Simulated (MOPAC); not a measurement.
Input file for MOPAC: PM6 on F2H2 (a complex), monomers drawn apart or pushed together.

```
PM6 1SCF PRECISE CHARGE=0 THREADS=1
F2H2

F     -0.08442001 1     0.71660412 1    -0.14915627 1
H     -0.04780698 1     0.55089004 1     0.76703706 1
F      0.40323308 1    -0.14720807 1     2.66904839 1
H      1.07811250 1    -0.78397965 1     2.66636582 1
```

Program output:

```
*******************************************************************************
 **                                                                           **
 **                              MOPAC v23.2.5                                **
 **                                                                           **
 *******************************************************************************
 ** MOPAC's Digital Object Identifier: https://doi.org/10.5281/zenodo.6511958 **
 **                                                                           **
 ** Please cite the open-source release paper for use of this MOPAC version:  **
 ** J. E. Moussa and J. J. P. Stewart (2026)                                  **
 ** MOPAC: An open-source semiempirical molecular orbital program             **
 ** J. Open Source Softw., 11(119), 8025, https://doi.org/10.21105/joss.08025 **
 *******************************************************************************

                              PM6 CALCULATION RESULTS

 *******************************************************************************
 *  PM6        - The PM6 Hamiltonian to be used
 *
 *
 *
 *                 CHARGE ON SYSTEM = 0
 *
 *
 *
 *  PRECISE    - TIGHTER CRITERIA TO BE USED
 *  1SCF       - DO 1 SCF AND THEN STOP
 *  THREADS=1  - MULTI-THREADING NOT USED
 *  T=         - A TIME OF 172800.0 SECONDS REQUESTED
 *  DUMP=N     - RESTART FILE WRITTEN EVERY 7200.0 SECONDS REQUESTED
 *******************************************************************************
PM6 1SCF PRECISE CHARGE=0 THREADS=1
 F2H2

   ATOM   CHEMICAL          X               Y               Z
  NUMBER   SYMBOL      (ANGSTROMS)     (ANGSTROMS)     (ANGSTROMS)

     1       F         -0.08442001  *   0.71660412  *  -0.14915627  *
     2       H         -0.04780698  *   0.55089004  *   0.76703706  *
     3       F          0.40323308  *  -0.14720807  *   2.66904839  *
     4       H          1.07811250  *  -0.78397965  *   2.66636582  *



          CARTESIAN COORDINATES

    NO.       ATOM           X           Y           Z

     1         F         -0.0844      0.7166     -0.1492
     2         H         -0.0478      0.5509      0.7670
     3         F          0.4032     -0.1472      2.6690
     4         H          1.0781     -0.7840      2.6664

 General Reference for PM6:
 "Optimization of Parameters for Semiempirical Methods V: Modification of NDDO Approximations
 and Application to 70 Elements", J. J. P. Stewart, J. Mol. Mod., 13, 1173-1213 (2007)
 URL: https://link.springer.com/article/10.1007/s00894-007-0233-4

           Empirical Formula: H2 F2  =     4 atoms



      MOLECULAR POINT GROUP   :   Cs


      RHF CALCULATION, NO. OF DOUBLY OCCUPIED LEVELS = 8


 -------------------------------------------------------------------------------
 PM6 1SCF PRECISE CHARGE=0 THREADS=1
 F2H2



     1SCF WAS SPECIFIED, SO BFGS WAS NOT USED
     SCF FIELD WAS ACHIEVED


                              PM6 CALCULATION
                                                       MOPAC v23.2.5 Linux




          FINAL HEAT OF FORMATION =       -124.17361 KCAL/MOL =    -519.54238 KJ/MOL


          COSMO AREA              =         69.77 SQUARE ANGSTROMS
          COSMO VOLUME            =         46.20 CUBIC ANGSTROMS

          IONIZATION POTENTIAL    =         15.708751 EV
          HOMO LUMO ENERGIES (EV) =        -15.709  3.908
          NO. OF FILLED LEVELS    =          8
          MOLECULAR WEIGHT        =         40.0126         POINT GROUP:  Cs

          MOLECULAR DIMENSIONS (Angstroms)

            Atom       Atom       Distance
            H     4    F     1     3.39564
            F     1    F     3     0.77499
            H     4    H     2     0.00000


          SCF CALCULATIONS        =          1





   ATOM   CHEMICAL          X               Y               Z
  NUMBER   SYMBOL      (ANGSTROMS)     (ANGSTROMS)     (ANGSTROMS)

     1       F         -0.08442001  *   0.71660412  *  -0.14915627  *
     2       H         -0.04780698  *   0.55089004  *   0.76703706  *
     3       F          0.40323308  *  -0.14720807  *   2.66904839  *
     4       H          1.07811250  *  -0.78397965  *   2.66636582  *

                             CARTESIAN COORDINATES

   1    F       -0.084420010     0.716604120    -0.149156270
   2    H       -0.047806980     0.550890040     0.767037060
   3    F        0.403233080    -0.147208070     2.669048390
   4    H        1.078112500    -0.783979650     2.666365820


           Empirical Formula: H2 F2  =     4 atoms



      MOLECULAR POINT GROUP   :   Cs


                  EIGENVALUES
 -41.54107 -40.76083 -17.86624 -17.29037 -16.42489 -16.27515 -15.71097 -15.70875
   3.90805   4.79126


              NET ATOMIC CHARGES AND DIPOLE CONTRIBUTIONS

  ATOM NO.   TYPE          CHARGE      No. of ELECS.   s-Pop       p-Pop
    1          F          -0.277010        7.2770     1.96138     5.31563
    2          H           0.275166        0.7248     0.72483
    3          F          -0.274856        7.2749     1.96052     5.31434
    4          H           0.276700        0.7233     0.72330
 DIPOLE           X         Y         Z       TOTAL
 POINT-CHG.     0.950    -1.073     1.232     1.890
 HYBRID         0.148    -0.167     0.187     0.292
 SUM            1.098    -1.240     1.420     2.181


          ATOMIC ORBITAL ELECTRON POPULATIONS

     Atom    s        px        py        pz
    1  F   1.96138   1.99896   1.97844   1.33824
    2  H   0.72483
    3  F   1.96052   1.63832   1.67805   1.99797
    4  H   0.72330

 **********************
 *                    *
 * JOB ENDED NORMALLY *
 *                    *
 **********************




 == MOPAC DONE ==
```

The run finished.

Cost: very roughly 0.03 core-seconds.
